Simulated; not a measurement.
CaB₆:
```
CELL_PARAMETERS angstrom
      4.08768     0.00000     0.00000
      0.00000     4.08768     0.00000
      0.00000     0.00000     4.08768
ATOMIC_POSITIONS crystal
  Ca 0.50000 0.50000 0.50000
  B  0.00000 0.00000 0.29849
  B  0.00000 0.00000 0.70151
  B  0.29849 0.00000 0.00000
  B  0.70151 0.00000 0.00000
  B  0.00000 0.29849 0.00000
  B  0.00000 0.70151 0.00000
```

Relaxed with LDA. Special points in fractions of this cell's reciprocal vectors: Γ (0.000, 0.000, 0.000); X (0.000, 0.500, 0.000); M (0.500, 0.500, 0.000); R (0.500, 0.500, 0.500).

Problem. List the band energies nearest the Fermi level at these points for LDA in a plane-wave PAW code.

Solution. In eV from the Fermi level; about four levels below and three above (degenerate sets whole), none deeper than 8.9 eV; points with the same levels are listed once.

```csv
k,below,above
Γ,-5.22 -5.22 -0.33 -0.33 -0.33,2.88 2.88 2.88
X,-2.43 -2.43 -1.79 -0.23,0.09 3.26 3.26
M,-2.79 -2.79 -1.48 -1.48,3.14 3.14 4.07
R,-4.47 -4.47 -4.47 -1.09 -1.09 -1.09,4.29 4.82 4.82
```

Space group Pm-3m. The cell was relaxed with LDA under the symmetry of its start; of distortions, only those at the zone centre were tested. The measured gap is 1.00 eV (temperature not stated; as given in Zhigang Wu, D. J. Singh, R. E. Cohen, Physical Review B (2004), arXiv:cond-mat/0401246), which this level misses. The Fermi level of a semimetal is unsure by some 0.05 eV on such meshes.

Potentials: the later of the program's two PAW sets.
